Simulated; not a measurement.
# BSiO (quartet): inputs that go wrong

2 inputs are run for BSiO (quartet) as typed; the log has to tell whether the result can be used and what must change.

Method: the settings change from run to run; program: unnamed code, Gaussian basis.

29 further runs of the same task are left out: 6 for a known fault of the program, 8 that didn't finish, 15 set aside as unsound or not needed.

**1. The geometry**

The geometry is a PBE0/def2-TZVP stationary point (not a proven minimum) of the parent state, kept for this charge and spin.

3 atoms, charge 0, spin multiplicity 4.

Atoms are counted from 1 here; the program's logs count them from 0.

Bond lengths: B1–O2 1.292 Å, O2–Si3 1.680 Å. Angles: B1–O2–Si3 180.0°.

Coordinates:

```xyz
3
charge 0, multiplicity 4
B     0.0000    0.0000   -1.4214
O     0.0000    0.0000   -0.1292
Si    0.0000    0.0000    1.5506
```

**2. Try 1**

in.yaml reads:

```yaml
crystal:
  periodic: [false, false, false]
  atoms:
    - {symbol: B, position_ang: [0.000000, 0.000000, -1.421400]}
    - {symbol: O, position_ang: [0.000000, 0.000000, -0.129200]}
    - {symbol: Si, position_ang: [0.000000, 0.000000, 1.550600]}
basis:
  gaussian: {orbitals: STO-3G}
magnetization: {spin_polarized: false, initial_magnetization: 3}
hamiltonian: {xc: pbe0}
correlation: {active_space: {window: {electrons: 5, orbitals: 5}}}
scf: {omitted_lower_state_checks: [cluster_reference]}
```

Run with:

```
dft run in.yaml --threads 1 --pin off --events-out ev --progress --plain --max-ram 2393MiB
```

What it wrote:

```text
Error: invalid value for `correlation.active_space`: it starts from restricted Hartree–Fock orbitals; set hamiltonian.xc: hf without magnetization.spin_polarized
```

Run time: 0.03 s. Hardware: 1 thread of Arm Neoverse V2, shared host.

**Diagnosis.** The run was refused. An active space is asked on a functional's orbitals. To mend it, start from Hartree-Fock.

**3. Try 2**

in.yaml reads:

```yaml
crystal:
  periodic: [false, false, false]
  atoms:
    - {symbol: B, position_ang: [0.000000, 0.000000, -1.421400]}
    - {symbol: O, position_ang: [0.000000, 0.000000, -0.129200]}
    - {symbol: Si, position_ang: [0.000000, 0.000000, 1.550600]}
basis:
  gaussian: {orbitals: cc-pVDZ}
magnetization: {spin_polarized: false, initial_magnetization: 3}
correlation: {active_space: {window: {electrons: 9, orbitals: 2}}}
accuracy: high
```

The command is unchanged.

What it wrote:

```text
Functional definition: HF
  name "HF"
  cite "Fock, Z. Phys. 61, 126 (1930) doi:10.1007/BF01340294"
  parent pbe
  exchange = exact_x
  correlation = 0
902 factors; integrals over basis functions are off by at most 3.7e-9 eV
mean field evaluation 1: about -10564.2169 eV, gradient 2.7e1 eV
mean field evaluation 2: about -10564.2644 eV, gradient 2.8e1 eV
mean field evaluation 4: about -10566.2659 eV, gradient 1.2e1 eV
mean field evaluation 8: about -10567.1950 eV, gradient 1.1e0 eV
mean field evaluation 16: about -10567.2532 eV, gradient 2.2e-2 eV
mean field evaluation 32: about -10567.5715 eV, gradient 2.7e-1 eV
mean field evaluation 64: about -10567.1360 eV, gradient 4.4e-1 eV
mean field evaluation 96: about -10567.1367 eV, gradient 2.8e-6 eV
mean field evaluation 128: about -10567.5723 eV, gradient 3.8e-1 eV
mean field evaluation 160: about -10565.5522 eV, gradient 1.2e1 eV
mean field evaluation 192: about -10567.5539 eV, gradient 7.0e-1 eV
mean field evaluation 224: about -10567.2532 eV, gradient 6.8e-3 eV
mean field -10567.58867564 eV, -388.3517208608 hartree, gradient 2.7e-8 eV, S^2 3.750000; 12 other end points of the search recorded, 0 dependent functions left out
reference -10567.58867564 eV, -388.3517208608 hartree; 15, 12 occupied and 31, 34 virtual orbitals, 902 factors
Error: 9 electrons in 2 orbitals form no window around the highest filled level of the reference
```

It took 2.4 s on 1 thread of Arm Neoverse V2, shared host.

What is wrong: The run stopped with an error. The active window can't be built from these electrons and orbitals. Cure: choose counts that fit the spin, the electrons and the basis.

**4. Summary**

| try | level | ended | cause | time |
| --- | --- | --- | --- | --- |
| 1 | CASSCF(5,5)/STO-3G | refused | an active space is asked on a functional's orbitals | 0.03 s |
| 2 | CASSCF(9,2)/cc-pVDZ | stopped by an error | the active window can't be built from these electrons and orbitals | 2.4 s |

1 refused, 1 stopped by an error.
